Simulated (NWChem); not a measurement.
# One shape, several levels: H2CO (formaldehyde)

We compute a comparison of 5 runs (wB97X/def2-TZVPP, B2PLYP/def2-TZVPP, BHLYP/def2-TZVPP, CAM-B3LYP/def2-TZVPP, M06-2X/def2-TZVPP) of H2CO (formaldehyde). 

The calculation is run with NWChem 7.3.0.

**Experimental background.**

Formaldehyde is a planar molecule in its electronic ground state, X̃ ¹A₁. The ground-state rotational constants from earlier work, based on microwave frequencies and combination differences, are A″ = 281970.572 ± 0.024 MHz, B″ = 38836.0455 ± 0.0013 MHz and C″ = 34002.2034 ± 0.0012 MHz, as quoted in [1]. A fit to the Doppler-limited ultraviolet 2₀¹4₀³ band of the vapour at 293 K and 50 Pa gives 281970.85 ± 0.27, 38836.53 ± 0.27 and 34002.67 ± 0.16 MHz [1]. The two sets differ by less than 0.5 MHz, though for C″ this is about three times the fit uncertainty; the earlier set is the more precise. All these constants include zero-point motion. Those of the equilibrium structure are higher, by roughly 1 % for A and less for B and C.

The near-ultraviolet absorption leads to the Ã ¹A₂ state, which is pyramidal at equilibrium. Laser absorption at 293 K places the origin of the 2₀¹4₀³ band at 30340.08 cm⁻¹ and that of the 2₀²4₀¹ band at 919120592 ± 48 MHz, where the uncertainty is that of the fit only and the absolute accuracy is about 600 MHz [1]. Both upper levels carry quanta of C=O stretching and out-of-plane bending, so neither origin is a vertical or a 0–0 excitation energy. The upper-state constants A′, B′ and C′ are 246402.8 ± 4.0, 33158.0 ± 1.9 and 30268.8 ± 2.3 MHz for the level 2¹4³, and 259111.6 ± 4.3, 32952.3 ± 3.3 and 29764.4 ± 3.9 MHz for 2²4¹ [1]. Data at the high-wavenumber end were excluded from the 2₀¹4₀³ fit because line positions there were strongly perturbed [1].

Dual-comb spectroscopy of the vapour, at a resolution of 50 GHz, identified individual rovibronic transitions at 873.8, 874.6 and 875.4 THz (each ± 0.1 THz) in the 4₀³ band, and at 884.5 ± 0.2, 885.3 ± 0.2 and 886.2 ± 0.1 THz in the 2₀¹4₀¹ band [2]. These are not band maxima.

Photoionization of the gas, made by pyrolysis of paraformaldehyde, gives an appearance energy of 10.88 ± 0.04 eV for H₂CO⁺, from a linear extrapolation at threshold [3]. The source finds it in excellent agreement with the literature ionization energy [3].

The vibrational frequencies come from molecules in cold solids. In an argon matrix at 11 K, formaldehyde from irradiated methanol ice has its C=O stretch at 1742.1 cm⁻¹ and its CH₂ scissoring mode at 1499.1 cm⁻¹ [5]. Formaldehyde ice at 15 K absorbs near 1727 cm⁻¹ and at 1499 and 1253 cm⁻¹ [4]; the last band is probably the CH₂ rock. Formaldehyde formed from OCS and hydrogen atoms on amorphous water ice at 10 K has bands at 1720 and 1500 cm⁻¹ [6]. The C=O stretch is thus 15 to 22 cm⁻¹ lower in the ices than in argon, presumably through stronger intermolecular interactions, while the scissoring mode hardly moves. For the C=O stretch, the argon value is the closest of these to the free molecule. Harmonic frequencies for both modes lie higher than the observed fundamentals, by roughly 30 cm⁻¹, because of anharmonicity.

Sources

[1] "Spectroscopy of formaldehyde in the 30140-30790cm^-1 range" (2008, arXiv:0804.0207)
[2] "Broadband near-ultraviolet dual comb spectroscopy" (2023, arXiv:2312.07038)
[3] "Experimental Characterization of the Isomer-Selective Generation of the Astrochemically Relevant Hydroxymethylene Radical Cation (HCOH•+/DCOH•+)" (2024, doi:10.1021/acs.jpclett.4c02374)
[4] "H-atom addition and abstraction reactions in mixed CO, H2CO and CH3OH ices: an extended view on complex organic molecule formation" (2016, arXiv:1606.01049)
[5] "VIZSLA -- Versatile Ice Zigzag Sublimation Setup for Laboratory Astrochemistry" (2021, arXiv:2107.00445)
[6] "Successive H-atom addition to solid OCS on compact amorphous solid water" (2021, arXiv:2109.02296)

The runs below aren't set against these values.

## 1. The molecule

The species is H2CO (4 atoms), meant as a singlet with charge 0. As SMILES, `C=O`. The shape is that of a PBE0-D4/def2-TZVP optimisation.

Bond lengths: C1–O2 1.195 Å, C1–H3 1.109 Å, C1–H4 1.109 Å. Angles: O2–C1–H3 122.0°, O2–C1–H4 122.0°, H3–C1–H4 116.0°.

## 2. Energy and gradient at wB97X/def2-TZVPP (run 1)

The input, ch2o.nw:

```
echo
start ch2o
title "CH2O"
memory total 2200 mb

geometry units angstrom noautosym nocenter noautoz
  C    -0.002800   -0.002200   -0.003300
  O     0.692000    0.544400    0.801300
  H    -0.544800    0.559700   -0.790500
  H    -0.144300   -1.101900   -0.007500
end

basis "ao basis" spherical bse
  * library def2-TZVPP
end

dft
  xc wb97x
  grid fine
  convergence energy 1e-08
  maxiter 100
  mulliken
  print low
end

task dft gradient
```

On the command line:

```sh
$ nwchem ch2o.nw > ch2o.out
```

Output:

```text
[...]
 d= 0,ls=0.0,diis     1   -114.4331655711 -1.46D+02  8.04D-03  7.81D-01     2.2
[...]
 d= 0,ls=0.0,diis     9   -114.5187110383 -4.43D-09  1.63D-06  1.24D-08    18.5
         Total DFT energy =     -114.518711038282
      One electron energy =     -217.851786582162
           Coulomb energy =       86.564029062563
    Exchange-Corr. energy =      -14.689028983715
 Nuclear repulsion energy =       31.458075465033
[...]
      Total Density - Mulliken Population Analysis
     ---------------------------------------------
    Atom       Charge   Shell Charges
 -----------   ------   -------------------------------------------------------
    1 C    6     5.88   0.86  1.11  0.56  0.53  0.12  1.25  1.08  0.21  0.04  0.11  0.01
    2 O    8     8.28   0.79  1.18  0.61  0.90  0.37  1.88  1.78  0.74  0.00  0.03  0.00
    3 H    1     0.92   0.27  0.48  0.14  0.01  0.02  0.00
    4 H    1     0.92   0.27  0.48  0.14  0.01  0.02  0.00
[...]
                         DFT ENERGY GRADIENTS
    atom               coordinates                        gradient
                 x          y          z           x          y          z
   1 C      -0.005291  -0.004157  -0.006236    0.002307   0.001865   0.002652
   2 O       1.307690   1.028767   1.514237   -0.000778  -0.000617  -0.000897
   3 H      -1.029523   1.057680  -1.493828   -0.001059   0.000630  -0.001459
   4 H      -0.272687  -2.082289  -0.014173   -0.000469  -0.001877  -0.000296
 Task  times  cpu:       33.7s     wall:       33.7s
 Total times  cpu:       33.7s     wall:       33.7s
```

Run time: 34 s. Hardware: 1 thread of AMD EPYC 9R45 (Zen 5), shared host; peak memory 0.11 GiB.

## 3. The energy at B2PLYP/def2-TZVPP (run 2)

The input, struct.nw:

```
start struct
title "CH2O energy"
memory stack 880 mb heap 220 mb global 1100 mb

geometry units angstroms noautosym nocenter noautoz
 C       -0.002800      -0.002200      -0.003300
 O        0.692000       0.544400       0.801300
 H       -0.544800       0.559700      -0.790500
 H       -0.144300      -1.101900      -0.007500
end

basis spherical bse
 * library def2-TZVPP
end

dft
 xc hfexch 0.53 becke88 0.47 lyp 0.73 mp2 0.27
 dftmp2 semidirect
 grid fine
 convergence energy 1e-08
 iterations 100
 mulliken
end

mp2
 freeze core 2
end

task dft energy
```

On the command line:

```sh
$ nwchem struct.nw > struct.out
```

Output:

```text
[...]
          Wavefunction type:  closed shell.
          No. of atoms     :     4
          No. of electrons :    16
[...]
          Charge           :     0
          Spin multiplicity:     1
[...]
          AO basis - number of functions:    90
[...]
              XC Information
              --------------
                     Hartree-Fock (Exact) Exchange  0.530
                    Becke 1988 Exchange Functional  0.470
              Lee-Yang-Parr Correlation Functional  0.730
[...]
 d= 0,ls=0.0,diis     1   -114.2612170128 -1.46D+02  8.62D-03  6.61D-01     0.6
[...]
 d= 0,ls=0.0,diis     8   -114.3392036954 -1.92D-09  1.44D-06  1.24D-07     3.6
         Total DFT energy =     -114.339203695356
      One electron energy =     -217.812130494546
           Coulomb energy =       86.525006696684
    Exchange-Corr. energy =      -14.510155362526
 Nuclear repulsion energy =       31.458075465033
[...]
      Total Density - Mulliken Population Analysis
     ---------------------------------------------
    Atom       Charge   Shell Charges
 -----------   ------   -------------------------------------------------------
    1 C    6     5.84   0.86  1.12  0.55  0.54  0.11  1.23  1.07  0.20  0.04  0.12  0.01
    2 O    8     8.30   0.79  1.18  0.60  0.91  0.35  1.86  1.82  0.74  0.00  0.03  0.00
    3 H    1     0.93   0.27  0.48  0.14  0.01  0.02  0.00
    4 H    1     0.93   0.27  0.48  0.14  0.01  0.02  0.00
[...]
  Basis functions       =     90
[...]
```

Run time: 5.1 s. Hardware: 1 thread of AMD EPYC 9R45 (Zen 5), shared host; peak memory 0.18 GiB.

Runs 3 to 4 aren't shown in full; the table further down has their settings and results.

## 4. Energy and forces at M06-2X/def2-TZVPP (run 5)

The input, sp.xyz:

```xyz
4
CH2O
C     -0.002800    -0.002200    -0.003300
O      0.692000     0.544400     0.801300
H     -0.544800     0.559700    -0.790500
H     -0.144300    -1.101900    -0.007500
```

The input, run.py:

```python
from ase.io import read
from ase.calculators.nwchem import NWChem

mol = read('sp.xyz')

calc = NWChem(
    label='sp',
    theory='dft',
    memory='2200 mb',
    basis='def2-TZVPP',
    basispar='spherical bse',
    dft={'xc': 'm06-2x', 'mult': '1', 'grid': 'fine', 'convergence': 'energy 1e-08', 'iterations': '100', 'mulliken': None},
)
mol.calc = calc

forces = mol.get_forces()
e = mol.get_potential_energy()
print(f"E = {e:.6f} eV")
print("forces (eV/A):")
for s, f in zip(mol.symbols, forces):
    print(f"{s:2s} {f[0]:10.5f} {f[1]:10.5f} {f[2]:10.5f}")
print("dipole (e A):", mol.get_dipole_moment().round(4))
```

On the command line:

```sh
$ export ASE_NWCHEM_COMMAND="nwchem PREFIX.nwi > PREFIX.nwo"
$ python run.py
```

Output:

```text
E = -3115.699968 eV
forces (eV/A):
C    -0.06273   -0.05194   -0.07163
O    -0.06659   -0.05214   -0.07734
H     0.08788   -0.04582    0.12012
H     0.04145    0.14995    0.02885
dipole (e A): [-0.2898 -0.228  -0.3356]
```

The calculator wrote sp.nwi:

```
title "sp"

permanent_dir sp

scratch_dir sp

start sp

geometry units angstrom nocenter noautosym noautoz
  C  -2.8000000000000000e-03 -2.2000000000000001e-03 -3.3000000000000000e-03
  O  6.9199999999999995e-01 5.4440000000000000e-01 8.0130000000000001e-01
  H  -5.4479999999999995e-01 5.5969999999999998e-01 -7.9049999999999998e-01
  H  -1.4430000000000001e-01 -1.1019000000000001e+00 -7.4999999999999997e-03
end

memory 2200 mb

basis spherical bse noprint
   * library def2-TZVPP
end

dft
  xc m06-2x
  mult 1
  grid fine
  convergence energy 1e-08
  iterations 100
  mulliken
end

task dft gradient
```

sp.nwo:

```text
Northwest Computational Chemistry Package (NWChem) 7.3.0
             --------------------------------------------------------

           Job information
           ---------------

    nwchem branch   = 7.3.0
    use scalapack   = T
    input           = sp.nwi
    prefix          = sp.
    data base       = sp/sp.db
    status          = startup
    nproc           =        1

           Memory information
           ------------------

[... 5 lines left out ...]
    hardfail = no
[... 91 lines left out ...]
  convergence criterion.
[... 40 lines left out ...]
          Spatial weights used:  Erf1
[... 32 lines left out ...]
 1-e energy   =    -216.348775
[... 40 lines left out ...]
           Coulomb energy =       86.486152880067
[... 701 lines left out ...]
          Convergence on density requested:  1.00D-05
[... 26 lines left out ...]
          total energy or number of iterations.
[... 35 lines left out ...]
                 ----------------------------------------
                 |  Time  |  1-e(secs)   |  2-e(secs)   |
                 ----------------------------------------
                 |  CPU   |       0.00   |       2.03   |
                 ----------------------------------------
                 |  WALL  |       0.00   |       2.03   |
                 ----------------------------------------

 Task  times  cpu:        7.0s     wall:        7.0s
 Total times  cpu:        7.0s     wall:        7.0s
```

Wall time 7.8 s (1 thread of AMD EPYC 9R45 (Zen 5), shared host); peak memory 0.12 GiB.

## 5. All runs side by side

```csv
run,level,task,frozen core orbitals,energy (Eh),largest force (eV/Å),wall time
1,wB97X/def2-TZVPP,gradient,–,-114.518711,0.205,34 s
2,B2PLYP/def2-TZVPP,energy,2,-114.468406,–,5.1 s
3,BHLYP/def2-TZVPP,gradient,–,-114.487337,0.932,6.6 s
4,CAM-B3LYP/def2-TZVPP,gradient,–,-114.504607,0.130,32 s
5,M06-2X/def2-TZVPP,gradient,–,-114.499863,0.158,7.8 s
```

## 6. Outcome

```
                       quantity          value
            run 5: total energy  -114.49986 Eh
           run 5: dipole moment         2.39 D
             run 5: HOMO energy       -9.47 eV
             run 5: LUMO energy       -0.08 eV
           run 5: HOMO–LUMO gap        9.39 eV
run 5: largest force on an atom     0.158 eV/Å
```

Over runs 2, 3, 4, 5 the dipole moment (its size) runs from 2.39 D (M06-2X/def2-TZVPP) to 2.51 D (B2PLYP/def2-TZVPP). A double hybrid's value is that of its SCF part. Over runs 2, 3, 4, 5 the HOMO–LUMO gap runs from 9.28 eV (CAM-B3LYP/def2-TZVPP) to 9.80 eV (B2PLYP/def2-TZVPP). Totals of different functionals can't be ranked against each other. All runs together took 86 s, the longest 34 s.
